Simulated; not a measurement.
# SiNH4 (quartet): one geometry, many settings at distance Si1–H5 along a hydrogen transfer = 2.070 Å

What do other methods and options give for SiNH4 (quartet) at this geometry, and how long do they take?

Method: the settings change from run to run; program: unnamed code, Gaussian basis.

11 further runs of the same task are left out: 1 for a mislabelled method, 8 that didn't finish, 2 set aside as unsound or not needed.

### Step 1. What is computed

The geometry derives from fragments relaxed apart (PBE0/def2-TZVP) and kept rigid, so it is no stationary point. A hydrogen atom is moved between rigid fragments.

6 atoms, charge 0, spin multiplicity 4.

Atoms are counted from 1 here; the program's logs count them from 0.

Bond lengths: Si1–H2 1.485 Å, Si1–H3 1.485 Å, Si1–H4 1.485 Å, H5–N6 1.137 Å. Angles: H2–Si1–H3 109.5°, H2–Si1–H4 109.5°, H3–Si1–H4 109.5°.

Geometry (Å):

```xyz
6
H4NSi
Si   -0.9867    0.0000    0.0000
H    -1.4815    1.3997    0.0000
H    -1.4815   -0.6999    1.2122
H    -1.4815   -0.6999   -1.2122
H     1.0833    0.0000    0.0000
N     2.2203    0.0000    0.0000
```

### Step 2. MP2 on UHF/6-31G

Input file in.yaml:

```yaml
crystal:
  periodic: [false, false, false]
  atoms:
    - {symbol: Si, position_ang: [-0.986679, 0.000000, 0.000000]}
    - {symbol: H, position_ang: [-1.481550, 1.399708, 0.000000]}
    - {symbol: H, position_ang: [-1.481550, -0.699854, 1.212183]}
    - {symbol: H, position_ang: [-1.481550, -0.699854, -1.212183]}
    - {symbol: H, position_ang: [1.083321, 0.000000, 0.000000]}
    - {symbol: N, position_ang: [2.220321, 0.000000, 0.000000]}
basis:
  gaussian: {orbitals: 6-31G}
magnetization: {spin_polarized: true, initial_magnetization: 3}
correlation: {method: mp2, electrons: outside_noble_gas}
output: {forces: true}
```

Command:

```console
dft run in.yaml --threads 1 --pin off --events-out ev --progress --plain --max-ram 2393MiB
```

Standard output:

```text
Functional definition: HF
  name "HF"
  cite "Fock, Z. Phys. 61, 126 (1930) doi:10.1007/BF01340294"
  parent pbe
  exchange = exact_x
  correlation = 0
400 factors; integrals over basis functions are off by at most 2.7e-4 eV
mean field evaluation 1: about -9400.5118 eV, gradient 8.6e0 eV
mean field evaluation 2: about -9400.5599 eV, gradient 8.7e0 eV
mean field evaluation 4: about -9401.4089 eV, gradient 1.1e0 eV
mean field evaluation 8: about -9401.4332 eV, gradient 1.5e-3 eV
mean field -9401.43324428 eV, -345.4962992068 hartree, gradient 4.3e-6 eV, S^2 3.796170; 0 other end points of the search recorded, 0 dependent functions left out
6 core orbitals not correlated: weight in the atoms' cores, before any rotation towards them, 1.000 or more for the frozen orbitals, at most 0.000 for the correlated occupied ones
reference -9401.43324428 eV, -345.4962992068 hartree; 8, 5 occupied and 16, 19 virtual orbitals, 400 factors
second order -2.91657954 eV of doubles, -0.00000000 eV of singles
the calculation of the forces begins
mean field evaluation 16: about -9401.4332 eV, gradient 4.3e-6 eV
Total energy: -9404.34982382 eV, -345.6034815282 hartree
Atom 0 at    -0.986679     0.000000     0.000000 Å, force    -0.405366    -0.000004    -0.000000 eV/Å
Atom 1 at    -1.481550     1.399708     0.000000 Å, force    -0.020468     0.426865     0.000000 eV/Å
Atom 2 at    -1.481550    -0.699854     1.212183 Å, force    -0.020466    -0.213431     0.369671 eV/Å
Atom 3 at    -1.481550    -0.699854    -1.212183 Å, force    -0.020466    -0.213431    -0.369671 eV/Å
Atom 4 at     1.083321     0.000000     0.000000 Å, force     1.254025    -0.000000     0.000000 eV/Å
Atom 5 at     2.220321     0.000000     0.000000 Å, force    -0.787258     0.000000    -0.000000 eV/Å
Dipole moment:    -0.311531     0.000000     0.000000 e Å
```

Wall time 0.33 s (1 thread of INTEL XEON PLATINUM 8581C at 2.30GHz, shared host).

From the report: ⟨S²⟩ of the determinant 3.796 (pure quartet: 3.75).

### Step 3. CCSD on UHF/STO-3G

in.yaml: that of step 2 with these lines changed.

```diff
@@ -10,5 +10,5 @@
 basis:
-  gaussian: {orbitals: 6-31G}
+  gaussian: {orbitals: STO-3G}
 magnetization: {spin_polarized: true, initial_magnetization: 3}
-correlation: {method: mp2, electrons: outside_noble_gas}
-output: {forces: true}
+correlation: {method: ccsd, electrons: valence}
+accuracy: high
```

Launched as before.

Standard output:

```text
Functional definition: HF
  name "HF"
  cite "Fock, Z. Phys. 61, 126 (1930) doi:10.1007/BF01340294"
  parent pbe
  exchange = exact_x
  correlation = 0
296 factors; integrals over basis functions are off by at most 4.0e-8 eV
mean field evaluation 1: about -9293.0145 eV, gradient 7.3e0 eV
mean field evaluation 2: about -9293.0356 eV, gradient 7.3e0 eV
mean field evaluation 4: about -9293.7086 eV, gradient 1.1e0 eV
mean field evaluation 8: about -9293.7317 eV, gradient 2.2e-2 eV
mean field evaluation 16: about -9293.5904 eV, gradient 2.7e0 eV
mean field -9293.73174107 eV, -341.5383419665 hartree, gradient 1.7e-8 eV, S^2 3.791052; 0 other end points of the search recorded, 0 dependent functions left out
6 core orbitals not correlated: weight in the atoms' cores, before any rotation towards them, 1.000 or more for the frozen orbitals, at most 0.000 for the correlated occupied ones
reference -9293.73174107 eV, -341.5383419665 hartree; 8, 5 occupied and 4, 7 virtual orbitals, 296 factors
second order -1.38891361 eV of doubles, -0.00000000 eV of singles
cycle   1  -1.86792401 eV  change   -4.8e-1 eV  update   6.0e-2
cycle   2  -2.17382786 eV  change   -3.1e-1 eV  update   2.7e-2
cycle   3  -2.19135566 eV  change   -1.8e-2 eV  update   7.5e-3
cycle   4  -2.19747340 eV  change   -6.1e-3 eV  update   2.4e-3
cycle   5  -2.19779388 eV  change   -3.2e-4 eV  update   9.4e-4
cycle   6  -2.19769659 eV  change    9.7e-5 eV  update   3.8e-4
cycle   7  -2.19786207 eV  change   -1.7e-4 eV  update   1.1e-4
cycle   8  -2.19788451 eV  change   -2.2e-5 eV  update   4.6e-5
cycle   9  -2.19786003 eV  change    2.4e-5 eV  update   2.0e-5
cycle  10  -2.19787028 eV  change   -1.0e-5 eV  update   8.7e-6
cycle  11  -2.19787542 eV  change   -5.1e-6 eV  update   3.6e-6
cycle  12  -2.19787542 eV  change    2.8e-9 eV  update   1.2e-6
cycle  13  -2.19787383 eV  change    1.6e-6 eV  update   5.0e-7
cycle  14  -2.19787350 eV  change    3.3e-7 eV  update   1.8e-7
cycle  15  -2.19787363 eV  change   -1.3e-7 eV  update   6.9e-8
cycle  16  -2.19787373 eV  change   -9.9e-8 eV  update   2.7e-8
cycle  17  -2.19787374 eV  change   -1.3e-8 eV  update   2.0e-8
cycle  18  -2.19787333 eV  change    4.1e-7 eV  update   6.3e-8
cycle  19  -2.19787311 eV  change    2.2e-7 eV  update   2.5e-8
cycle  20  -2.19787309 eV  change    1.9e-8 eV  update   6.2e-9
cycle  21  -2.19787309 eV  change    4.7e-9 eV  update   2.8e-9
cycle  22  -2.19787309 eV  change   9.1e-10 eV  update   1.1e-9
Total energy: -9295.92961415 eV, -341.6191123128 hartree
```

Wall time 0.27 s (1 thread of INTEL XEON PLATINUM 8581C at 2.30GHz, shared host).

From the report: ⟨S²⟩ of the determinant 3.791 (pure quartet: 3.75); correlation -2.1979 eV; T1 0.008; largest double amplitude 0.08.

### Step 4. BCCD(T) on ROHF/cc-pVDZ

in.yaml: that of step 3 with these lines changed.

```diff
@@ -10,5 +10,7 @@
 basis:
-  gaussian: {orbitals: STO-3G}
-magnetization: {spin_polarized: true, initial_magnetization: 3}
-correlation: {method: ccsd, electrons: valence}
+  gaussian: {orbitals: cc-pVDZ}
+magnetization: {spin_polarized: false, initial_magnetization: 3}
+hamiltonian: {pseudopotentials: {relativity: none}}
+correlation: {method: bccd_t, electrons: valence, diis_vectors: 1}
 accuracy: high
+output: {forces: true}
```

Same command.

Standard output:

```text
Functional definition: HF
  name "HF"
  cite "Fock, Z. Phys. 61, 126 (1930) doi:10.1007/BF01340294"
  parent pbe
  exchange = exact_x
  correlation = 0
1121 factors; integrals over basis functions are off by at most 3.8e-9 eV
mean field evaluation 1: about -9402.2433 eV, gradient 1.2e1 eV
mean field evaluation 2: about -9402.2666 eV, gradient 1.2e1 eV
mean field evaluation 4: about -9403.2342 eV, gradient 1.5e0 eV
mean field evaluation 8: about -9403.2649 eV, gradient 1.6e-1 eV
mean field evaluation 16: about -9403.2655 eV, gradient 1.7e-7 eV
mean field -9403.26553138 eV, -345.5636345160 hartree, gradient 1.6e-8 eV, S^2 3.750000; 0 other end points of the search recorded, 0 dependent functions left out
mean field evaluation 32: about -9403.5981 eV, gradient 4.1e-1 eV
6 core orbitals not correlated: weight in the atoms' cores, before any rotation towards them, 1.000 or more for the frozen orbitals, at most 0.000 for the correlated occupied ones
reference -9403.26553138 eV, -345.5636345160 hartree; 8, 5 occupied and 38, 41 virtual orbitals, 1121 factors
second order -5.73962223 eV of doubles, -0.17291423 eV of singles
cycle   1  -6.88215420 eV  change   -9.6e-1 eV  update   6.9e-2
cycle   2  -7.18275787 eV  change   -3.0e-1 eV  update   2.7e-2
cycle   3  -7.19791708 eV  change   -1.5e-2 eV  update   1.2e-2
cycle   4  -7.19623134 eV  change    1.7e-3 eV  update   5.3e-3
cycle   5  -7.19220479 eV  change    4.0e-3 eV  update   3.4e-3
cycle   6  -7.19202300 eV  change    1.8e-4 eV  update   1.8e-3
cycle   7  -7.19149412 eV  change    5.3e-4 eV  update   1.2e-3
cycle   8  -7.19166847 eV  change   -1.7e-4 eV  update   7.0e-4
cycle   9  -7.19149648 eV  change    1.7e-4 eV  update   4.8e-4
cycle  10  -7.19157160 eV  change   -7.5e-5 eV  update   2.6e-4
cycle  11  -7.19151174 eV  change    6.0e-5 eV  update   1.8e-4
cycle  12  -7.19153006 eV  change   -1.8e-5 eV  update   1.1e-4
cycle  13  -7.19150329 eV  change    2.7e-5 eV  update   7.6e-5
cycle  14  -7.19151076 eV  change   -7.5e-6 eV  update   4.2e-5
cycle  15  -7.19150124 eV  change    9.5e-6 eV  update   2.9e-5
cycle  16  -7.19150285 eV  change   -1.6e-6 eV  update   1.8e-5
cycle  17  -7.19149885 eV  change    4.0e-6 eV  update   1.3e-5
cycle  18  -7.19149949 eV  change   -6.4e-7 eV  update   7.5e-6
cycle  19  -7.19149794 eV  change    1.5e-6 eV  update   5.0e-6
cycle  20  -7.19149809 eV  change   -1.5e-7 eV  update   3.1e-6
cycle  21  -7.19149747 eV  change    6.2e-7 eV  update   2.2e-6
cycle  22  -7.19149756 eV  change   -8.6e-8 eV  update   1.4e-6
cycle  23  -7.19149732 eV  change    2.4e-7 eV  update   9.1e-7
cycle  24  -7.19149729 eV  change    3.1e-8 eV  update   5.6e-7
cycle  25  -7.19149719 eV  change    9.5e-8 eV  update   3.9e-7
cycle  26  -7.19149722 eV  change   -3.0e-8 eV  update   2.5e-7
cycle  27  -7.19149713 eV  change    8.8e-8 eV  update   1.7e-7
cycle  28  -7.19149716 eV  change   -2.8e-8 eV  update   1.1e-7
cycle  29  -7.19149714 eV  change    2.5e-8 eV  update   7.3e-8
cycle  30  -7.19149715 eV  change   -1.6e-8 eV  update   5.2e-8
cycle  31  -7.19149716 eV  change   -6.3e-9 eV  update   3.7e-8
cycle  32  -7.19149718 eV  change   -2.1e-8 eV  update   2.8e-8
cycle  33  -7.19149677 eV  change    4.1e-7 eV  update   8.3e-8
cycle  34  -7.19149672 eV  change    5.6e-8 eV  update   2.8e-8
cycle  35  -7.19149671 eV  change    8.3e-9 eV  update   1.3e-8
cycle  36  -7.19149671 eV  change    2.0e-9 eV  update   6.6e-9
cycle  37  -7.19149671 eV  change   9.4e-10 eV  update   3.1e-9
cycle  38  -7.19149671 eV  change   1.4e-11 eV  update   1.4e-9
perturbative correction -0.13475221 eV, -0.0049520525 hartree
the calculation of the forces begins
Total energy: -9410.59178030 eV, -345.8328691979 hartree
Atom 0 at    -0.986679     0.000000     0.000000 Å, force    -0.412521    -0.000004     0.000000 eV/Å
Atom 1 at    -1.481550     1.399708     0.000000 Å, force     0.045388     0.194682     0.000000 eV/Å
Atom 2 at    -1.481550    -0.699854     1.212183 Å, force     0.045389    -0.097339     0.168596 eV/Å
Atom 3 at    -1.481550    -0.699854    -1.212183 Å, force     0.045389    -0.097339    -0.168596 eV/Å
Atom 4 at     1.083321     0.000000     0.000000 Å, force     0.840473    -0.000000    -0.000000 eV/Å
Atom 5 at     2.220321     0.000000     0.000000 Å, force    -0.564119     0.000000     0.000000 eV/Å
Dipole moment:    -0.226627     0.000000     0.000000 e Å
```

Run time: 15 s. Hardware: 1 thread of INTEL XEON PLATINUM 8581C at 2.30GHz, shared host; peak memory 0.49 GiB.

From the report: correlation -7.3262 eV; largest double amplitude 0.03.

### Step 5. All runs side by side

| level | correlated | functions | energy (eV) | time |
| --- | --- | --- | --- | --- |
| MP2 on UHF/6-31G | outside noble gas | 30 | -9404.3498 | 0.33 s |
| CCSD on UHF/STO-3G | valence | 18 | -9295.9296 | 0.27 s |
| BCCD(T) on ROHF/cc-pVDZ | valence | 52 | -9410.5918 | 15 s |

### Step 6. What came out

| quantity | value |
| --- | --- |
| runs | 3 |
| quickest | CCSD on UHF/STO-3G, 0.27 s |
| slowest | BCCD(T) on ROHF/cc-pVDZ, 15 s |

In words: Total energies in different bases, with other cores or another treatment of relativity can't be set against each other. BCCD(T) on ROHF/cc-pVDZ took 54 times as long as CCSD on UHF/STO-3G; the jobs differ in more than the method.

Hardware for the timed runs behind this: one thread of Intel Xeon Platinum 8581C. The machines were shared, and the program was a development build.
